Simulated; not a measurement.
According to PBE in a plane-wave PAW code, P in the black phosphorus structure (Cmce) relaxes to a = 3.311 Å, b = 11.294 Å, c = 4.566 Å. P has 3 nearest neighbours from 2.23 Å (trigonal pyramidal).

It is gapped at this level: 0.14 eV (direct).

Measured, for comparison: gap (eV) 0.35 [temperature not stated; as given in arXiv:1807.05623] against 0.14; V (Å³/atom) 18.97 [temperature not stated; as given in S. Appalakondaiah, G. Vaitheeswaran, S. Lebègue et al., Physical Review B (2012), arXiv:1211.3512] against 21.34. The calculation is for a static lattice.

The PBE relaxation kept the symmetry of its start. The volume lies 12 % above the measured one (temperature not stated; as given in S. Appalakondaiah, G. Vaitheeswaran, S. Lebègue et al., Physical Review B (2012), arXiv:1211.3512). A crystal of weakly bound layers computed without a dispersion correction: the cell and the soft elastic constants depend strongly on that.

Potentials: the earlier of the program's two PAW sets.
